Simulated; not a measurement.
Relaxed-ion elastic tensor of Ge (diamond, Fd-3m) in GPa (Voigt order), plane-wave PAW LDA; density 5.43 g/cm³, 22.21 Å³ per atom.

```json
[
 {"": "1", "1": "121", "2": "47.1", "3": "47.1", "4": "0.0", "5": "0.0", "6": "0.0"},
 {"": "2", "1": "47.1", "2": "121", "3": "47.1", "4": "0.0", "5": "0.0", "6": "0.0"},
 {"": "3", "1": "47.1", "2": "47.1", "3": "121", "4": "0.0", "5": "0.0", "6": "0.0"},
 {"": "4", "1": "0.0", "2": "0.0", "3": "0.0", "4": "61.5", "5": "0.0", "6": "0.0"},
 {"": "5", "1": "0.0", "2": "0.0", "3": "0.0", "4": "0.0", "5": "61.5", "6": "0.0"},
 {"": "6", "1": "0.0", "2": "0.0", "3": "0.0", "4": "0.0", "5": "0.0", "6": "61.5"}
]
```

Task: Is the crystal mechanically stable?

Result: Yes: the smallest eigenvalue of C is 61.5 GPa.

Task: Work out the Voigt, Reuss and Hill averages.

Result: K_V = 71.7, K_R = 71.7, K_H = 71.7; G_V = 51.7, G_R = 48.6, G_H = 50.1 GPa.

Task: Give Young's modulus, Poisson's ratio, Pugh's ratio and the universal anisotropy index.

Result: E = 9KG/(3K + G) = 122 GPa; ν = 0.22; K/G = 1.43 (brittle by the Pugh limit of 1.75); A_U = 5G_V/G_R + K_V/K_R − 6 = 0.32.

Task: Estimate the sound speeds and the Debye temperature.

Result: v_l = √((K + 4G/3)/ρ) = 5050 m/s, v_t = √(G/ρ) = 3040 m/s, mean 3360 m/s; Θ = (h/k)(3n/4πV)^(1/3) v_m = 356 K.

Task: Give the Zener ratio and Young's modulus along [100], [110] and [111].

Result: A = 2C44/(C11 − C12) = 1.66; 1/E = S11 − 2(S11 − S12 − S44/2)Γ with Γ = 0, 1/4, 1/3 gives 94.7, 127, 143 GPa.

Symmetry was held in the LDA relaxation; of distortions, only those at the zone centre were tested. The volume moved by -26 % from the start of the relaxation. The measured gap is 0.79 eV (static lattice; measured zero-point renormalisation of 52 meV added back; as given in Anna Miglio, Véronique Brousseau-Couture, Emile Godbout et al., npj Computational Materials (2020), arXiv:2011.12765), which this level misses. As this level gives no gap, shear constants depend on the k-mesh and smearing (Fermi–Dirac, 0.1 eV here).

Potentials: the later of the program's two PAW sets.
